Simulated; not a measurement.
# BH2− (triplet): trial inputs and their diagnosis at distance B1–H2 = 1.209 Å

3 inputs are run for BH2− (triplet) as typed; the log has to tell whether the result can be used and what must change.

Computed with an electronic-structure code, Gaussian basis. Level: the settings change from run to run.

16 further runs of the same task are left out: 3 for a known fault of the program, 13 that didn't finish.

### Step 1. The geometry

The geometry derives from a PBE0/def2-TZVPD stationary point (not a proven minimum). One bond is set to the value named and the two fragments are kept rigid.

3 atoms, charge -1, spin multiplicity 3.

Atoms are counted from 1 here; the program's logs count them from 0.

Bond lengths: B1–H2 1.209 Å, B1–H3 1.209 Å. Angles: H2–B1–H3 128.9°.

### Step 2. Input 1

The input, in.yaml:

```yaml
crystal:
  periodic: [false, false, false]
  atoms:
    - {symbol: B, position_ang: [0.000000, -0.081894, 0.000000]}
    - {symbol: H, position_ang: [0.000000, 0.439190, -1.091073]}
    - {symbol: H, position_ang: [0.000000, 0.439190, 1.091073]}
basis:
  gaussian: {orbitals: "6-31++G**", point_charges: [{charge: -0.50, position_ang: [4.995, 0.884, -0.894]}]}
total_charge: -1
magnetization: {spin_polarized: false, initial_magnetization: 2}
correlation: {active_space: {window: {electrons: 2, orbitals: 200}}}
accuracy: high
scf: {lower_state_search: light}
```

Run with:

```
$ dft run in.yaml --threads 1 --pin off --events-out ev --progress --plain --max-ram 2393MiB
```

The program printed:

```text
Functional definition: HF
  name "HF"
  cite "Fock, Z. Phys. 61, 126 (1930) doi:10.1007/BF01340294"
  parent pbe
  exchange = exact_x
  correlation = 0
568 factors; integrals over basis functions are off by at most 3.0e-9 eV
mean field evaluation 1: about -696.3938 eV, gradient 1.6e1 eV
mean field evaluation 2: about -696.4069 eV, gradient 1.6e1 eV
mean field evaluation 4: about -698.8536 eV, gradient 1.9e0 eV
mean field evaluation 8: about -698.9213 eV, gradient 4.6e-3 eV
mean field evaluation 16: about -698.9213 eV, gradient 2.5e-8 eV
mean field evaluation 32: about -698.0200 eV, gradient 4.5e0 eV
mean field -698.92132196 eV, -25.6848848362 hartree, gradient 2.7e-8 eV, S^2 2.000000; 4 other end points of the search recorded, 0 dependent functions left out
reference -698.92132196 eV, -25.6848848362 hartree; 5, 3 occupied and 26, 28 virtual orbitals, 568 factors
Error: 2 electrons in 200 orbitals form no window around the highest filled level of the reference
```

Run time: 0.18 s. Hardware: 1 thread of Arm Neoverse V2, shared host.

What is wrong: The run stopped with an error. The active window can't be built from these electrons and orbitals. Cure: choose counts that fit the spin, the electrons and the basis.

### Step 3. Input 2

The input, in.yaml:

```yaml
crystal:
  periodic: [false, false, false]
  atoms:
    - {symbol: B, position_ang: [0.000000, -0.081894, 0.000000]}
    - {symbol: H, position_ang: [0.000000, 0.439190, -1.091073]}
    - {symbol: H, position_ang: [0.000000, 0.439190, 1.091073]}
basis:
  gaussian: {orbitals: "6-31G*", point_charges: [{charge: -0.50, position_ang: [4.901, 0.399, -0.210]}]}
total_charge: -1
magnetization: {spin_polarized: false, initial_magnetization: 2}
correlation: {method: sc_nevpt2, electrons: all, active_space: {window: {electrons: 4, orbitals: 4}, states: [{multiplicity: 3, weights: [1, 1]}], root: 2}}
```

The command is unchanged.

The program printed:

```text
Error: the active space averages no state 2, counted from zero
```

It took 0.03 s on 1 thread of Arm Neoverse V2, shared host.

What is wrong: The run was refused. The root asked for lies beyond the states averaged. Fix: average more states or name a lower root.

### Step 4. Input 3

The input, in.yaml:

```yaml
crystal:
  periodic: [false, false, false]
  atoms:
    - {symbol: B, position_ang: [0.050000, 0.739190, -1.091073]}
    - {symbol: H, position_ang: [0.000000, 0.439190, -1.091073]}
    - {symbol: H, position_ang: [0.000000, 0.439190, 1.091073]}
basis:
  gaussian: {orbitals: "6-31G*"}
total_charge: -1
magnetization: {spin_polarized: false, initial_magnetization: 2}
hamiltonian: {pseudopotentials: {relativity: none}}
correlation: {method: fic_mrcisd_q, electrons: valence, active_space: {window: {electrons: 4, orbitals: 7}}}
scf: {lower_state_search: off}
```

Same command.

The program printed:

```text
Functional definition: HF
  name "HF"
  cite "Fock, Z. Phys. 61, 126 (1930) doi:10.1007/BF01340294"
  parent pbe
  exchange = exact_x
  correlation = 0
these checks for a lower state are left out or cut short: stability, starts, cluster_reference, orbital_swaps, neighbouring_geometries, increment
203 factors; integrals over basis functions are off by at most 2.3e-4 eV
mean field evaluation 1: about -609.8350 eV, gradient 1.5e1 eV
mean field evaluation 2: about -609.8373 eV, gradient 1.5e1 eV
mean field evaluation 4: about -612.0042 eV, gradient 3.0e0 eV
mean field evaluation 8: about -612.1204 eV, gradient 1.7e-1 eV
a density is far from that of the atoms, so the factors are made again for it
225 factors; integrals over basis functions are off by at most 1.2e-4 eV
mean field evaluation 16: about -612.1210 eV, gradient 2.5e-6 eV
mean field -612.12101208 eV, -22.4950322833 hartree, gradient 2.7e-6 eV, S^2 2.000000; 1 other end points of the search recorded, 0 dependent functions left out
reference -612.12101208 eV, -22.4950322833 hartree; 5, 3 occupied and 14, 16 virtual orbitals, 225 factors
state -613.26317503 eV, -22.5370059976 hartree
contracted CI cycle   1: correlation 0.00000000 eV, 0.0000000000 hartree, residual 1.05e1 eV
contracted CI cycle   2: correlation -1.54057513 eV, -0.0566150917 hartree, residual 1.80e0 eV
contracted CI cycle   3: correlation -1.60219554 eV, -0.0588796002 hartree, residual 6.09e-1 eV
contracted CI cycle   4: correlation -1.61007170 eV, -0.0591690437 hartree, residual 2.25e-1 eV
contracted CI cycle   5: correlation -1.61120835 eV, -0.0592108149 hartree, residual 1.07e-1 eV
contracted CI cycle   6: correlation -1.61145588 eV, -0.0592199115 hartree, residual 5.15e-2 eV
contracted CI cycle   7: correlation -1.61150471 eV, -0.0592217057 hartree, residual 1.79e-2 eV
contracted CI cycle   8: correlation -1.61150982 eV, -0.0592218935 hartree, residual 5.87e-3 eV
contracted CI cycle   9: correlation -1.61151043 eV, -0.0592219159 hartree, residual 2.00e-3 eV
contracted CI cycle  10: correlation -1.61151049 eV, -0.0592219181 hartree, residual 5.64e-4 eV
state -613.26317503 eV, -22.5370059976 hartree; corrected -614.92937454 eV, -22.5982377003 hartree
Total energy: -614.92937454 eV, -22.5982377003 hartree
Checks for a lower state left out: stability, starts, cluster_reference, orbital_swaps, neighbouring_geometries, increment
```

Wall time 0.69 s (1 thread of Arm Neoverse V2, shared host).

What is wrong: The run converged, which proves nothing about the input. One atom lies on top of another. The shortest distance is 0.30 Å, against 1.21 Å in the geometry of step 1. Its energy belongs to another geometry. To mend it, restore its position.

### Step 5. Summary

```csv
input,level,ended,cause,time
1,"CASSCF(2,200)/6-31++G**",stopped by an error,the active window can't be built from these electrons and orbitals,0.18 s
2,"NEVPT2(4,4)/6-31G*",refused,the root asked for lies beyond the states averaged,0.03 s
3,"MRCISD+Q(4,7)/6-31G*",converged,one atom lies on top of another,0.69 s
```

1 stopped by an error, 1 refused, 1 converged. The input that converges on a wrong geometry or spin is the dangerous one: no error points at it, so geometry and ⟨S²⟩ have to be checked.
